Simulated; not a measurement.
**CHB (triplet): inputs that go wrong at a displaced geometry (v1)**

2 inputs are run for CHB (triplet) as typed; the log has to tell whether the result can be used and what must change.

Program: an electronic-structure code, Gaussian basis. Level of theory: the settings change from run to run. These are calculated values, not measurements.

25 further runs of the same task are left out: 1 for a mislabelled method, 7 that didn't finish, 17 set aside as unsound or not needed.

### Step 1. The geometry

The geometry is a PBE0/def2-TZVP stationary point (not a proven minimum) with its atoms shifted at random (size 0.040 Å).

3 atoms, charge 0, spin multiplicity 3.

Atoms are counted from 1 here; the program's logs count them from 0.

Bond lengths: B1–C2 1.460 Å, B1–H3 1.127 Å. Angles: C2–B1–H3 177.2°.

Coordinates:

```xyz
3
charge 0, multiplicity 3
B    -0.0154   -0.0090    0.1117
C    -0.0163   -0.0252   -1.3484
H     0.0317    0.0342    1.2367
```

### Step 2. Input 1

Contents of in.yaml:

```yaml
crystal:
  periodic: [false, false, false]
  atoms:
    - {symbol: B, position_ang: [-0.015433, -0.009008, 0.111709]}
    - {symbol: C, position_ang: [-0.016266, -0.025151, -1.348363]}
    - {symbol: H, position_ang: [0.031698, 0.034159, 1.236654]}
basis:
  gaussian: {orbitals: 6-31G}
magnetization: {spin_polarized: false, initial_magnetization: 3}
correlation: {active_space: {window: {electrons: 6, orbitals: 8}, states: [{multiplicity: 3, weights: [1, 1, 1, 1]}], root: 2}}
output: {forces: true}
```

Started as:

```bash
$ dft run in.yaml --threads 1 --pin off --events-out ev --progress --plain --max-ram 2393MiB
```

The log of the run:

```text
Error: a molecule whose nuclei and cores have a total charge of 12 cannot have a net charge of 0 together with 3 unpaired electrons
```

It took 0.03 s on 1 thread of Arm Neoverse V1, shared host.

What is wrong: The run was refused. The number of unpaired electrons doesn't fit the electron count. Cure: make charge and initial_magnetization agree.

### Step 3. Input 2

Contents of in.yaml:

```yaml
crystal:
  periodic: [false, false, false]
  atoms:
    - {symbol: B, position_ang: [-0.015433, -0.009008, 0.111709]}
    - {symbol: C, position_ang: [-0.016266, -0.025151, -1.348363]}
    - {symbol: H, position_ang: [0.031698, 0.034159, 1.236654]}
basis:
  gaussian: {orbitals: def2-TZVPP}
magnetization: {spin_polarized: false, initial_magnetization: 2}
correlation: {method: ccsdtq, electrons: all}
```

Same command.

The log of the run:

```text
Functional definition: HF
  name "HF"
  cite "Fock, Z. Phys. 61, 126 (1930) doi:10.1007/BF01340294"
  parent pbe
  exchange = exact_x
  correlation = 0
895 factors; integrals over basis functions are off by at most 2.4e-7 eV
mean field evaluation 1: about -1712.5722 eV, gradient 1.3e1 eV
mean field evaluation 2: about -1712.5739 eV, gradient 1.3e1 eV
mean field evaluation 4: about -1713.4090 eV, gradient 2.3e0 eV
mean field evaluation 8: about -1713.4364 eV, gradient 1.9e-1 eV
mean field evaluation 16: about -1713.4319 eV, gradient 4.6e-1 eV
mean field evaluation 32: about -1712.7488 eV, gradient 6.1e-2 eV
mean field evaluation 64: about -1713.4368 eV, gradient 5.8e-6 eV
mean field evaluation 96: about -1712.7488 eV, gradient 6.5e-3 eV
mean field evaluation 128: about -1712.7456 eV, gradient 1.4e-1 eV
mean field evaluation 160: about -1712.7550 eV, gradient 1.7e-1 eV
mean field -1713.43679351 eV, -62.9676407525 hartree, gradient 5.8e-6 eV, S^2 2.000000; 7 other end points of the search recorded, 0 dependent functions left out
mean field evaluation 192: about -1712.8181 eV, gradient 5.9e0 eV
determinant -1713.43679351 eV, -62.9676407525 hartree, with singles and doubles -1720.22654309 eV, -63.2171594472 hartree
determinant -1712.74879566 eV, -62.9423572976 hartree, with singles and doubles -1719.76335737 eV, -63.2001376860 hartree
determinant -1712.74552058 eV, -62.9422369408 hartree, with singles and doubles -1719.76293227 eV, -63.2001220638 hartree
determinant -1713.43679351 eV, -62.9676407525 hartree, with singles and doubles -1720.16103273 eV, -63.2147519859 hartree
determinant -1712.74879566 eV, -62.9423572976 hartree, with singles and doubles -1719.70537120 eV, -63.1980067333 hartree
determinant -1712.74552058 eV, -62.9422369408 hartree, with singles and doubles -1719.70321797 eV, -63.1979276037 hartree
mean field evaluation 224: about -1713.4368 eV, gradient 1.8e-4 eV
reference -1713.43679351 eV, -62.9676407525 hartree; 7, 5 occupied and 69, 71 virtual orbitals, 895 factors
Error: with its amplitudes the run needs 45.82 GiB of memory by its plan, which may be too low or too high, and 2.33 GiB are given
refused for memory
```

It took 30 s on 1 thread of Arm Neoverse V1, shared host; peak memory 0.44 GiB.

**Diagnosis.** The run was refused for memory. The method is too large for the memory allowed. To mend it, freeze cores, shrink the basis or take a lower level.

### Step 4. How the runs ended

| input | level | ended | cause | time |
| --- | --- | --- | --- | --- |
| 1 | CASSCF(6,8)/6-31G | refused | the number of unpaired electrons doesn't fit the electron count | 0.03 s |
| 2 | CCSDTQ on ROHF/def2-TZVPP | out of memory | the method is too large for the memory allowed | 30 s |

1 refused, 1 out of memory.
